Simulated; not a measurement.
EuO (rock salt): measured values beside static-lattice DFT from the program (plane waves, PAW), each functional on its own relaxed cell.

Basis and source of the measured values:
- a, V: 0 K or low temperature; 10 K; as given in arXiv:1203.6771
- B₀: room temperature; sources disagree; as given in arXiv:1003.2039
- gap: compiled measured gap; kind and temperature not stated; temperature not stated; sources disagree; as given in Manish Kothakonda, Aaron D. Kaplan, Eric B. Isaacs et al., ACS Materials Au (2022), arXiv:2208.02841
- ΔH_f: room temperature; 298 K; as given in Amanda Wang, Ryan Kingsbury, Matthew McDermott et al., Scientific Reports (2021), doi:10.1038/s41598-021-94550-5

```json
[
 {"quantity": "a (Å)", "measured": "5.127", "r²SCAN": "[?]"},
 {"quantity": "V (Å³/atom)", "measured": "16.85", "r²SCAN": "[?]"},
 {"quantity": "B₀ (GPa)", "measured": "118", "r²SCAN": "[?]"},
 {"quantity": "gap (eV)", "measured": "1.12", "r²SCAN": "[?]"},
 {"quantity": "ΔH_f (eV/atom)", "measured": "-3.06", "r²SCAN": "[?]"}
]
```

**Question.** Some entries are withheld; supply them.

**Answer.** 
- a (Å), r²SCAN: 5.047
- V (Å³/atom), r²SCAN: 16.07
- B₀ (GPa), r²SCAN: 104
- gap (eV), r²SCAN: 0.00
- ΔH_f (eV/atom), r²SCAN: -3.02

Where the basis is not the static lattice, differences also hold thermal and zero-point effects, which the calculations leave out.

Caveat: open 4f shells can settle in a state that is not the lowest. Spin orders computed, not proven ground states: EuO, rock salt ferromagnetic. The cell was relaxed under the symmetry of its start. No Hubbard U is applied. Scalar-relativistic: spin–orbit coupling is off unless named, which matters more the heavier the elements.

Potentials: the later of the program's two PAW sets.

The program is a plane-wave DFT code.

Formation energies count from the lowest solids of the elements computed at the same level, not from gases.
